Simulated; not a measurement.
Fe: computed property card

Fe:
```xyz
1
Lattice="-1.3756 1.3756 1.3756 1.3756 -1.3756 1.3756 1.3756 1.3756 -1.3756" Properties=species:S:1:pos:R:3 pbc="T T T"
Fe     0.0000     0.0000     0.0000
```
The run is spin-polarised; directions of the spins, atom by atom: ↑.

Space group Im-3m (No. 229), bcc (W type); conventional cell a = b = c = 2.751 Å, α = β = γ = 90.00°.

Method: DFT-LDA with PAW potentials. Structure relaxed to zero pressure with the same functional. Other levels are named where they apply.

Cell and energy:

```yaml
volume_per_atom: 10.41 Å³
density: 8.91 g/cm³
```

Electronic structure:

```yaml
electronic_character: metallic (no gap)
Density of states at the Fermi level: 0.97 states/eV per atom (mean over ±0.08 eV)
```

Magnetism:

```yaml
magnetic_order: ferromagnetic
net_moment: 2.01 μB per atom
```

Measured values beside these (the calculation is for a static lattice, so differences also hold thermal and zero-point effects unless the basis says static lattice):

| quantity | measured | LDA | basis and source |
|---|---|---|---|
| a (Å) | 2.853 | 2.751 | static lattice; 0 K; static lattice: zero-point anharmonic expansion removed; as given in Daniel Mejia-Rodriguez, S. B. Trickey, Physical review. B. (2018), arXiv:1807.09216 |

Symmetry was held in the LDA relaxation. Spin order of the final state: ferromagnetic, chosen from 3 collinear starts compared on coarse meshes (ties went to the first, and starts can fall back to one state), not a proven ground state. Textbook magnetic order: ferromagnetic.

Potentials: the earlier of the program's two PAW sets. The files were generated under PBE; for other functionals the program regenerates the frozen cores, and for LDA and PBEsol the local potential too.
